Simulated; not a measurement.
**SiH (quartet): trial inputs and their diagnosis**

3 inputs are run for SiH (quartet) as typed; the log has to tell whether the result can be used and what must change.

The runs use an electronic-structure code, Gaussian basis; the settings change from run to run.

14 further runs of the same task are left out: 6 that didn't finish, 8 set aside as unsound or not needed.

### Step 1. What is computed

The geometry is a PBE0/def2-TZVPD stationary point (not a proven minimum) of the parent state, kept for this charge and spin.

2 atoms, charge 0, spin multiplicity 4.

Atoms are counted from 1 here; the program's logs count them from 0.

Bond lengths: Si1–H2 1.559 Å.

### Step 2. Input 1

Input file in.yaml:

```yaml
crystal:
  periodic: [false, false, false]
  atoms:
    - {symbol: Si, position_ang: [0.000000, 0.000000, 0.000000]}
    - {symbol: H, position_ang: [0.000000, 0.000000, 1.559400]}
basis:
  gaussian: {orbitals: "6-31++G**"}
magnetization: {spin_polarized: false, initial_magnetization: 3}
correlation: {active_space: {ras: {orbitals: [1, 3, 20], electrons: 6, max_holes: 2, max_particles: 2}, fixed_orbitals: true}}
scf: {lower_state_search: full}
```

The run is started by

```sh
$ dft run in.yaml --threads 1 --pin off --events-out ev --progress --plain --max-ram 2393MiB
```

The log of the run:

```text
Functional definition: HF
  name "HF"
  cite "Fock, Z. Phys. 61, 126 (1930) doi:10.1007/BF01340294"
  parent pbe
  exchange = exact_x
  correlation = 0
248 factors; integrals over basis functions are off by at most 7.5e-4 eV
mean field evaluation 1: about -7873.3185 eV, gradient 6.5e0 eV
mean field evaluation 2: about -7873.3202 eV, gradient 6.5e0 eV
mean field evaluation 4: about -7874.2064 eV, gradient 1.3e0 eV
mean field evaluation 8: about -7874.2863 eV, gradient 3.4e-4 eV
mean field evaluation 16: about -7867.1894 eV, gradient 1.9e1 eV
mean field evaluation 32: about -7874.2712 eV, gradient 4.3e-1 eV
mean field evaluation 64: about -7874.2763 eV, gradient 3.1e-1 eV
mean field -7874.28627130 eV, -289.3746830875 hartree, gradient 1.5e-6 eV, S^2 3.750000; 5 other end points of the search recorded, 0 dependent functions left out
reference -7874.28627130 eV, -289.3746830875 hartree; 9, 6 occupied and 20, 23 virtual orbitals, 248 factors
Error: 6 electrons in 24 orbitals form no window around the highest filled level of the reference
```

It took 1.3 s on 1 thread of AMD EPYC, shared host.

**Diagnosis.** The run stopped with an error. The electron count of the restricted space is wrong. Cure: count the correlated electrons again.

### Step 3. Input 2

Input file in.yaml:

```yaml
crystal:
  periodic: [false, false, false]
  atoms:
    - {symbol: Si, position_ang: [0.000000, 0.000000, 0.000000]}
    - {symbol: H, position_ang: [0.000000, 0.000000, 1.559400]}
basis:
  gaussian: {orbitals: cc-pVDZ}
magnetization: {spin_polarized: false, initial_magnetization: 3}
correlation: {method: fic_mrcisd_q, electrons: outside_noble_gas, active_space: {window: {electrons: 5, orbitals: 5}, states: [{multiplicity: 4, weights: [1, 1]}], root: 5}}
```

The command is unchanged.

The log of the run:

```text
Error: the active space averages no state 5, counted from zero
```

Wall time 0.03 s (1 thread of AMD EPYC, shared host).

Diagnosis: The run was refused. The root asked for lies beyond the states averaged. To mend it, average more states or name a lower root.

### Step 4. Input 3

Input file in.yaml:

```yaml
crystal:
  periodic: [false, false, false]
  atoms:
    - {symbol: Si, position_ang: [0.000000, 0.000000, 0.000000]}
    - {symbol: H, position_ang: [0.000000, 0.000000, 1.559400]}
basis:
  gaussian: {orbitals: pcseg-2}
correlation: {active_space: {window: {electrons: 5, orbitals: 5}}}
scf: {omitted_lower_state_checks: [cluster_reference]}
magnetization: {spin_polarized: true, initial_magnetization: 3}
```

The command is unchanged.

The log of the run:

```text
Error: invalid value for `correlation.active_space`: it starts from restricted Hartree–Fock orbitals; set hamiltonian.xc: hf without magnetization.spin_polarized
```

Run time: 0.07 s. Hardware: 1 thread of AMD EPYC, shared host.

Diagnosis: The run was refused. An active space is asked on unrestricted orbitals. Cure: drop spin_polarized: true.

### Step 5. Summary

```
input                  level                ended                                                cause    time
    1         CISD/6-31++G**  stopped by an error  the electron count of the restricted space is wrong   1.3 s
    2  MRCISD+Q(5,5)/cc-pVDZ              refused   the root asked for lies beyond the states averaged  0.03 s
    3    CASSCF(5,5)/pcseg-2              refused    an active space is asked on unrestricted orbitals  0.07 s
```

1 stopped by an error, 2 refused.
